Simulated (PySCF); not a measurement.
# AlN (triplet): basis, grid and Hamiltonian

Which parts of the numerical set-up matter for AlN (triplet)? Each run edits the base script.

Program: PySCF 2.14.0. Level of theory: method and basis as typed in the scripts. These are calculated values, not measurements.

4 further runs of the same task are left out: 4 that didn't finish.

## (1) The system as given

AlN (triplet): 2 atoms, charge 0, spin multiplicity 3.

Bond lengths: Al1–N2 1.915 Å.

## (2) The base run

The input, input.py:

```python
from pyscf import gto, dft

mol = gto.M(
    atom='Al 0 0 0; N 0 0 1.915',
    basis='crenbl',
    ecp={'Al': 'crenbl', 'N': 'crenbl'},
    charge=0,
    spin=2,
    verbose=4,
)
mf = dft.UKS(mol, xc='m06')
mf.kernel()
mf.dip_moment()
print('orbital energies (hartree):', [e[max(0, n-3):n+3].round(4) for e, n in zip(mf.mo_energy, mol.nelec)])
```

The run is started by

```console
$ python input.py
```

Its log is not repeated here.

Base result: E(SCF) = -11.745893 Eh, ⟨S²⟩ = 2.036, μ = 2.69 D.

The bond length is a typed value, not an optimised one. The triplet is typed in the script; nothing here shows that it is the ground state.

## (3) 6-31g* (core potential off)

Run 1 changes basis set: crenbl → 6-31g*; core potential: on → off. The core potential changes with it: totals don't compare.

input.py: that of step 2 with these lines changed.

```diff
@@ -4,4 +4,3 @@
     atom='Al 0 0 0; N 0 0 1.915',
-    basis='crenbl',
-    ecp={'Al': 'crenbl', 'N': 'crenbl'},
+    basis='6-31g*',
     charge=0,
```

The run is started by

```console
$ python input.py
```

Log, shortened:

```text
PySCF version 2.14.0

[INPUT] verbose = 4
[INPUT] num. atoms = 2
[INPUT] num. electrons = 20
[INPUT] charge = 0
[INPUT] spin (= nelec alpha-beta = 2S) = 2
[INPUT] symmetry False subgroup None
[INPUT] Mole.unit = angstrom
[INPUT] Symbol           X                Y                Z      unit          X                Y                Z       unit  Magmom
[INPUT]  1 Al     0.000000000000   0.000000000000   0.000000000000 AA    0.000000000000   0.000000000000   0.000000000000 Bohr   0.0
[INPUT]  2 N      0.000000000000   0.000000000000   1.915000000000 AA    0.000000000000   0.000000000000   3.618825528542 Bohr   0.0

nuclear repulsion = 25.1462799967206
number of shells = 14
number of NR pGTOs = 78
number of NR cGTOs = 32
basis = 6-31g*
ecp = {}

******** <class 'pyscf.dft.uks.UKS'> ********
method = UKS
initial guess = minao
damping factor = 0
level_shift factor = 0
DIIS = <class 'pyscf.scf.diis.CDIIS'>
diis_start_cycle = 1
diis_space = 8
diis_damp = 0
SCF conv_tol = 1e-09
SCF conv_tol_grad = None
SCF max_cycles = 50
direct_scf = True
direct_scf_tol = 1e-13
number electrons alpha = 11  beta = 9
XC library pyscf.dft.libxc version 7.0.0
    S. Lehtola, C. Steigemann, M. J.T. Oliveira, and M. A.L. Marques.,  SoftwareX 7, 1–5 (2018)
XC functionals = m06
    Y. Zhao and D. G. Truhlar.,  Theor. Chem. Acc. 120, 215 (2008)
    Y. Zhao and D. G. Truhlar.,  Theor. Chem. Acc. 120, 215 (2008)
radial grids:
    Treutler-Ahlrichs [JCP 102, 346 (1995); DOI:10.1063/1.469408] (M4) radial grids

becke partition: Becke, JCP 88, 2547 (1988); DOI:10.1063/1.454033
pruning grids: <function nwchem_prune>
grids dens level: 3
symmetrized grids: False
atomic radii adjust function: <function treutler_atomic_radii_adjust>
small_rho_cutoff = 0
Set gradient conv threshold to 3.16228e-05
tot grids = 33088
init E= -296.820757095919
[... the frontier-level lines of each cycle are left out ...]

cycle= 1 E= -296.872013605643  delta_E= -0.0513  |g|= 0.32  |ddm|= 1.08
cycle= 2 E= -295.462798085189  delta_E= 1.41  |g|=  1.3  |ddm|= 1.56
cycle= 3 E= -296.964333835595  delta_E= -1.5  |g|= 0.103  |ddm|= 1.19
cycle= 4 E= -296.971650625487  delta_E= -0.00732  |g|= 0.0563  |ddm|= 0.106
cycle= 5 E= -296.974640825131  delta_E= -0.00299  |g|= 0.0224  |ddm|= 0.0774
cycle= 6 E= -296.97526210683  delta_E= -0.000621  |g|= 0.00197  |ddm|= 0.0542
cycle= 7 E= -296.975276339285  delta_E= -1.42e-05  |g|= 0.000945  |ddm|= 0.00906
cycle= 8 E= -296.975278197624  delta_E= -1.86e-06  |g|= 0.000259  |ddm|= 0.00364
cycle= 9 E= -296.975278317032  delta_E= -1.19e-07  |g|= 5.75e-05  |ddm|= 0.000793
cycle= 10 E= -296.975278339329  delta_E= -2.23e-08  |g|= 3.37e-05  |ddm|= 0.000329
[... 10 lines of further cycles left out ...]
cycle= 21 E= -296.975280133637  delta_E= 5.69e-08  |g|= 0.000874  |ddm|= 0.0243
cycle= 22 E= -296.975279200192  delta_E= 9.33e-07  |g|= 0.00142  |ddm|= 0.015
cycle= 23 E= -296.975279838495  delta_E= -6.38e-07  |g|= 0.00109  |ddm|= 0.00839
cycle= 24 E= -296.975280352011  delta_E= -5.14e-07  |g|= 3.98e-05  |ddm|= 0.0303
cycle= 25 E= -296.975279947041  delta_E= 4.05e-07  |g|= 0.00113  |ddm|= 0.0534
cycle= 26 E= -296.97528094157  delta_E= -9.95e-07  |g|= 0.000104  |ddm|= 0.0184
cycle= 27 E= -296.975281023807  delta_E= -8.22e-08  |g|= 0.00022  |ddm|= 0.0202
cycle= 28 E= -296.97528105627  delta_E= -3.25e-08  |g|= 0.000117  |ddm|= 0.00149
cycle= 29 E= -296.975281070215  delta_E= -1.39e-08  |g|= 1.17e-05  |ddm|= 0.00244
cycle= 30 E= -296.97528107048  delta_E= -2.65e-10  |g|= 7.69e-06  |ddm|= 0.000659
Extra cycle  E= -296.975281070372  delta_E= 1.08e-10  |g|= 1.56e-05  |ddm|= 2.1e-05
converged SCF energy = -296.975281070372  <S^2> = 2.0554334  2S+1 = 3.0367308
Dipole moment(X, Y, Z, Debye): -0.00000, -0.00000, -2.44154
orbital energies (hartree): [array([-0.3093, -0.2762, -0.26  , -0.054 , -0.0442,  0.0243]), array([-0.6454, -0.3007, -0.2119, -0.1146, -0.1089, -0.0296])]
```

It took 6.7 s on 1 thread, shared host.

Result: E(SCF) = -296.975281 Eh, ⟨S²⟩ = 2.055, μ = 2.44 D.

## (4) Integration grid (20, 50)

Run 2 changes integration grid: default → (20, 50).

input.py: that of step 2 with these lines changed.

```diff
@@ -11,2 +11,3 @@
 mf = dft.UKS(mol, xc='m06')
+mf.grids.atom_grid = (20, 50)
 mf.kernel()
```

The run is started by

```console
$ python input.py
```

Log:

```text
PySCF version 2.14.0

[INPUT] verbose = 4
[INPUT] num. atoms = 2
[INPUT] num. electrons = 8
[INPUT] charge = 0
[INPUT] spin (= nelec alpha-beta = 2S) = 2
[INPUT] symmetry False subgroup None
[INPUT] Mole.unit = angstrom
[INPUT] Symbol           X                Y                Z      unit          X                Y                Z       unit  Magmom
[INPUT]  1 Al     0.000000000000   0.000000000000   0.000000000000 AA    0.000000000000   0.000000000000   0.000000000000 Bohr   0.0
[INPUT]  2 N      0.000000000000   0.000000000000   1.915000000000 AA    0.000000000000   0.000000000000   3.618825528542 Bohr   0.0

nuclear repulsion = 4.14499120825065
number of shells = 16
number of NR pGTOs = 32
number of NR cGTOs = 32
basis = crenbl
ecp = {'Al': 'crenbl', 'N': 'crenbl'}

******** <class 'pyscf.dft.uks.UKS'> ********
method = UKS
initial guess = minao
damping factor = 0
level_shift factor = 0
DIIS = <class 'pyscf.scf.diis.CDIIS'>
diis_start_cycle = 1
diis_space = 8
diis_damp = 0
SCF conv_tol = 1e-09
SCF conv_tol_grad = None
SCF max_cycles = 50
direct_scf = True
direct_scf_tol = 1e-13
number electrons alpha = 5  beta = 3
XC library pyscf.dft.libxc version 7.0.0
    S. Lehtola, C. Steigemann, M. J.T. Oliveira, and M. A.L. Marques.,  SoftwareX 7, 1–5 (2018)
XC functionals = m06
    Y. Zhao and D. G. Truhlar.,  Theor. Chem. Acc. 120, 215 (2008)
    Y. Zhao and D. G. Truhlar.,  Theor. Chem. Acc. 120, 215 (2008)
radial grids:
    Treutler-Ahlrichs [JCP 102, 346 (1995); DOI:10.1063/1.469408] (M4) radial grids

becke partition: Becke, JCP 88, 2547 (1988); DOI:10.1063/1.454033
pruning grids: <function nwchem_prune>
grids dens level: 3
symmetrized grids: False
atomic radii adjust function: <function treutler_atomic_radii_adjust>
User specified grid scheme (20, 50)
small_rho_cutoff = 0
Set gradient conv threshold to 3.16228e-05
tot grids = 2480
init E= -6.4702074573759
[... the frontier-level lines of each cycle are left out ...]

cycle= 1 E= -11.6378111586534  delta_E= -5.17  |g|= 0.334  |ddm|= 1.41
cycle= 2 E= -10.2690094950361  delta_E= 1.37  |g|= 1.29  |ddm|= 1.77
cycle= 3 E= -11.7354323623381  delta_E= -1.47  |g|= 0.0919  |ddm|= 1.42
cycle= 4 E= -11.7423091352281  delta_E= -0.00688  |g|= 0.0547  |ddm|= 0.15
cycle= 5 E= -11.7447285189199  delta_E= -0.00242  |g|= 0.0299  |ddm|= 0.0765
cycle= 6 E= -11.7456569697098  delta_E= -0.000928  |g|= 0.00973  |ddm|= 0.0678
cycle= 7 E= -11.7457459964029  delta_E= -8.9e-05  |g|= 0.00274  |ddm|= 0.0189
cycle= 8 E= -11.7457607983866  delta_E= -1.48e-05  |g|= 0.00071  |ddm|= 0.0112
cycle= 9 E= -11.7457615256406  delta_E= -7.27e-07  |g|= 0.00028  |ddm|= 0.00175
cycle= 10 E= -11.745761744764  delta_E= -2.19e-07  |g|= 0.000158  |ddm|= 0.000922
cycle= 11 E= -11.7457618835208  delta_E= -1.39e-07  |g|= 0.000101  |ddm|= 0.000823
cycle= 12 E= -11.7457619605464  delta_E= -7.7e-08  |g|= 5.86e-05  |ddm|= 0.000878
cycle= 13 E= -11.7457619711776  delta_E= -1.06e-08  |g|= 2.18e-05  |ddm|= 0.000391
cycle= 14 E= -11.7457619717173  delta_E= -5.4e-10  |g|= 2.58e-06  |ddm|= 5.55e-05
Extra cycle  E= -11.7457619717094  delta_E= 7.87e-12  |g|= 4.78e-06  |ddm|= 7.5e-06
converged SCF energy = -11.7457619717094  <S^2> = 2.0442305  2S+1 = 3.0293435
Dipole moment(X, Y, Z, Debye): -0.00000,  0.00000, -2.58920
orbital energies (hartree): [array([-0.3151, -0.2865, -0.2606, -0.0643, -0.0574,  0.0164]), array([-0.6621, -0.2994, -0.2227, -0.13  , -0.1239, -0.0395])]
```

Wall time 1.1 s (1 thread, shared host).

The integration grid ((20, 50)) was meant as a poor choice; here it moves the energy by under 1 mEh. This run: E(SCF) = -11.745762 Eh (+0.0036 eV from the base), 14 cycles, ⟨S²⟩ = 2.044, μ = 2.59 D.

## (5) Integration grid (99, 590)

Run 3 changes integration grid: default → (99, 590).

input.py: that of step 2 with these lines changed.

```diff
@@ -11,2 +11,3 @@
 mf = dft.UKS(mol, xc='m06')
+mf.grids.atom_grid = (99, 590)
 mf.kernel()
```

The run is started by

```console
$ python input.py
```

Log:

```text
PySCF version 2.14.0

[INPUT] verbose = 4
[INPUT] num. atoms = 2
[INPUT] num. electrons = 8
[INPUT] charge = 0
[INPUT] spin (= nelec alpha-beta = 2S) = 2
[INPUT] symmetry False subgroup None
[INPUT] Mole.unit = angstrom
[INPUT] Symbol           X                Y                Z      unit          X                Y                Z       unit  Magmom
[INPUT]  1 Al     0.000000000000   0.000000000000   0.000000000000 AA    0.000000000000   0.000000000000   0.000000000000 Bohr   0.0
[INPUT]  2 N      0.000000000000   0.000000000000   1.915000000000 AA    0.000000000000   0.000000000000   3.618825528542 Bohr   0.0

nuclear repulsion = 4.14499120825065
number of shells = 16
number of NR pGTOs = 32
number of NR cGTOs = 32
basis = crenbl
ecp = {'Al': 'crenbl', 'N': 'crenbl'}

******** <class 'pyscf.dft.uks.UKS'> ********
method = UKS
initial guess = minao
damping factor = 0
level_shift factor = 0
DIIS = <class 'pyscf.scf.diis.CDIIS'>
diis_start_cycle = 1
diis_space = 8
diis_damp = 0
SCF conv_tol = 1e-09
SCF conv_tol_grad = None
SCF max_cycles = 50
direct_scf = True
direct_scf_tol = 1e-13
number electrons alpha = 5  beta = 3
XC library pyscf.dft.libxc version 7.0.0
    S. Lehtola, C. Steigemann, M. J.T. Oliveira, and M. A.L. Marques.,  SoftwareX 7, 1–5 (2018)
XC functionals = m06
    Y. Zhao and D. G. Truhlar.,  Theor. Chem. Acc. 120, 215 (2008)
    Y. Zhao and D. G. Truhlar.,  Theor. Chem. Acc. 120, 215 (2008)
radial grids:
    Treutler-Ahlrichs [JCP 102, 346 (1995); DOI:10.1063/1.469408] (M4) radial grids

becke partition: Becke, JCP 88, 2547 (1988); DOI:10.1063/1.454033
pruning grids: <function nwchem_prune>
grids dens level: 3
symmetrized grids: False
atomic radii adjust function: <function treutler_atomic_radii_adjust>
User specified grid scheme (99, 590)
small_rho_cutoff = 0
Set gradient conv threshold to 3.16228e-05
tot grids = 60288
init E= -6.46928861734539
[... the frontier-level lines of each cycle are left out ...]

cycle= 1 E= -11.6405276188324  delta_E= -5.17  |g|= 0.336  |ddm|= 1.39
cycle= 2 E= -10.2855369874505  delta_E= 1.35  |g|= 1.28  |ddm|= 1.71
cycle= 3 E= -11.7377185142098  delta_E= -1.45  |g|= 0.0681  |ddm|= 1.39
cycle= 4 E= -11.7433976957889  delta_E= -0.00568  |g|= 0.0423  |ddm|= 0.141
cycle= 5 E= -11.7451630856444  delta_E= -0.00177  |g|= 0.0231  |ddm|= 0.0703
cycle= 6 E= -11.7458874557755  delta_E= -0.000724  |g|= 0.00276  |ddm|= 0.075
cycle= 7 E= -11.7459001341311  delta_E= -1.27e-05  |g|= 0.000945  |ddm|= 0.0066
cycle= 8 E= -11.7459026019649  delta_E= -2.47e-06  |g|= 0.000296  |ddm|= 0.00316
cycle= 9 E= -11.7459029560505  delta_E= -3.54e-07  |g|= 0.000154  |ddm|= 0.00104
cycle= 10 E= -11.7459032261674  delta_E= -2.7e-07  |g|= 0.000145  |ddm|= 0.000805
cycle= 11 E= -11.7459034268143  delta_E= -2.01e-07  |g|= 0.000147  |ddm|= 0.000555
cycle= 12 E= -11.7459016498835  delta_E= 1.78e-06  |g|= 0.000149  |ddm|= 0.00511
cycle= 13 E= -11.7458994105729  delta_E= 2.24e-06  |g|= 0.000183  |ddm|= 0.00722
cycle= 14 E= -11.745898416248  delta_E= 9.94e-07  |g|= 0.00035  |ddm|= 0.00355
cycle= 15 E= -11.7458933185819  delta_E= 5.1e-06  |g|= 0.00126  |ddm|= 0.0354
cycle= 16 E= -11.7458932900252  delta_E= 2.86e-08  |g|= 0.00133  |ddm|= 0.000299
cycle= 17 E= -11.7458933237202  delta_E= -3.37e-08  |g|= 0.00121  |ddm|= 0.00108
cycle= 18 E= -11.7458936431019  delta_E= -3.19e-07  |g|= 0.000518  |ddm|= 0.00203
cycle= 19 E= -11.7458936260181  delta_E= 1.71e-08  |g|= 0.000222  |ddm|= 0.00236
cycle= 20 E= -11.7458936288218  delta_E= -2.8e-09  |g|= 5.24e-05  |ddm|= 0.000916
cycle= 21 E= -11.7458936265293  delta_E= 2.29e-09  |g|= 2.94e-05  |ddm|= 0.000444
cycle= 22 E= -11.7458936261315  delta_E= 3.98e-10  |g|= 1.16e-05  |ddm|= 0.000547
Extra cycle  E= -11.745893625994  delta_E= 1.38e-10  |g|= 1.72e-05  |ddm|= 2.06e-05
converged SCF energy = -11.745893625994  <S^2> = 2.0356303  2S+1 = 3.0236602
Dipole moment(X, Y, Z, Debye):  0.00000,  0.00000, -2.69431
orbital energies (hartree): [array([-0.3128, -0.2842, -0.2553, -0.0657, -0.0585,  0.0157]), array([-0.6582, -0.3007, -0.2191, -0.1268, -0.1228, -0.0337])]
```

It took 7.6 s on 1 thread, shared host.

Outcome: E(SCF) = -11.745894 Eh (no change), ⟨S²⟩ = 2.036, μ = 2.69 D.

[end of part 1 of 2]
